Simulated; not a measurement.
Quarter-wave mirrors, gratings and waveguides shrink as index contrast grows, but a high index comes with a small gap.

The reference row is β-Si3N4. Wavelength 2000 nm (photon energy 0.62 eV). Each row is paired with the reference in a quarter-wave stack; only crystals with a gap above the photon energy were drawn.

Where the numbers come from: ε∞: LDA, linear response, mean over directions (which differ by under 30 %); gap: HSE06, on its own or a semilocal cell. Cells of the HSE06 gaps: the PBEsol cell for 4H-ZnO, monoclinic HfO2; the r²SCAN cell for monoclinic ZrO2, β-Si3N4, β-Ga2O3.

Model phases, started by placing the elements on a structure type or from a typed cell, with no claim that they are known: 4H-ZnO. Runs started from generated or typed cells of the structure named: monoclinic ZrO2; β-Ga2O3 (for some of its values). Spin–orbit coupling is left out unless named; it moves the gap of monoclinic ZrO2, β-Ga2O3, monoclinic HfO2 by under 0.05 eV.

```
crystal               ε∞  E_g (eV)  measured gap (eV)
------------------  ----  --------  -----------------
4H-ZnO              5.22      2.47                  –
monoclinic ZrO2     5.30      5.21                  –
β-Si3N4, reference  4.26      5.77                  –
β-Ga2O3             4.08      4.18               4.85
monoclinic HfO2     4.98      5.67               5.70
```

The figures follow from the printed values by these rules: n = √ε∞; layer = λ/4n; stop band = (4/π) arcsin(|n − n_ref|/(n + n_ref)), arcsin in radians; Moss product n⁴E_g.

### Question
From the table, find n, quarter wave, stop-band width and Moss product for β-Ga2O3.

### Answer

- n = √4.08 = 2.020
- quarter wave: 2000/(4 × 2.020) = 248 nm
- stop-band width: 127.3 × arcsin(|2.020 − 2.064|/(2.020 + 2.064)) = 1.4 % of the centre frequency
- Moss product: 2.020⁴ × 4.18 = 70 eV

### Question
Rank all rows but the reference by stop-band width at the computed ε∞, highest first.

### Answer
The same steps for every row:

| crystal | n | quarter wave (nm) | stop band (% of the centre frequency) | n⁴E_g (eV) |
|---|---|---|---|---|
| 4H-ZnO | 2.285 | 219 | 6.5 | 67 |
| monoclinic ZrO2 | 2.302 | 217 | 6.9 | 150 |
| β-Si3N4, reference | 2.064 | 242 | 0.0 | 100 |
| β-Ga2O3 | 2.020 | 248 | 1.4 | 70 |
| monoclinic HfO2 | 2.232 | 224 | 5.0 | 140 |

By stop-band width (highest first): monoclinic ZrO2 (6.9 ± 3.8) ≈ 4H-ZnO (6.5 ± 3.8) ≈ monoclinic HfO2 (5.0 ± 3.8) ≈ β-Ga2O3 (1.4 ± 3.8). The ± follows from allowances picked for this note (ε∞ 12 %, 0.25 % of the centre frequency on the figure itself), carried to first order and added in quadrature, each row's own inputs moving alone; ≈ joins neighbours closer than their two ± added in quadrature.

By the computed gaps, two-photon absorption (gap under 1.24 eV) is open in no row. The Moss product runs from 67 to 150 eV, so it is a rough rule; rows at the high end give the most index for their gap.

Gap, computed minus measured: β-Ga2O3 −0.67 eV, monoclinic HfO2 −0.03 eV.

ε∞ is the long-wavelength electronic value; dispersion raises indices towards the gap. LDA makes the gap of ZnO far too small and so its ε∞ too high, by more than the 12 % allowed for above, so the stop band and rank of 4H-ZnO are unsafe. HSE06 gaps come from coarse meshes and special points. Where several phases of a formula are at hand, those over 0.1 eV/atom above the lowest were not drawn (by r²SCAN where it compared them, else by the largest value; a layered or molecular lowest phase counts only with a dispersion term); other phases could lie lower still. Crystals of Pb, Bi, Tl or Hg, those whose gap spin–orbit coupling moves by over 0.3 eV, and those of Te, I or Sb with no such test at hand were not drawn. The rows are a sample and no shortlist: familiar crystals first, some related and some not, whatever their agreement with measurement; tables with many equal figures were not kept. Limits of the draw: gap 0.2 eV or more above the photon energy; for ε, a gap over 0.5 eV at its level, values under 300, no layered crystals; no unfamiliar magnets, and cubic perovskites only if shown or known to be stable. As a rule kept out of such tables: 4f compounds, open-shell compounds run without a Hubbard term, cells found unstable in the tests at hand, cells close to a higher symmetry, and runs set to a pressure or over 12 % in volume from the crystal's fullest run. A dash marks a value that is not given here.

A measured value of the kinds listed is shown where the reference table holds a checked lead value of that kind for the structure, not marked there as doubtful, approximate or recalled, whatever its agreement with ours; values from the Materials Project, the COD, web pages and sources after 2024 are not used, and direct gaps only where our runs find the gap direct. Measured values: β-Ga2O3 gap (ARPES, indirect, as cited; room temperature), as given in Mengle et al. 2016, arXiv:1902.02681. monoclinic HfO2 gap (temperature not stated), as given in Choudhary et al. 2018, arXiv:1804.01032. Differences from them hold thermal and zero-point effects unless the basis says static lattice.
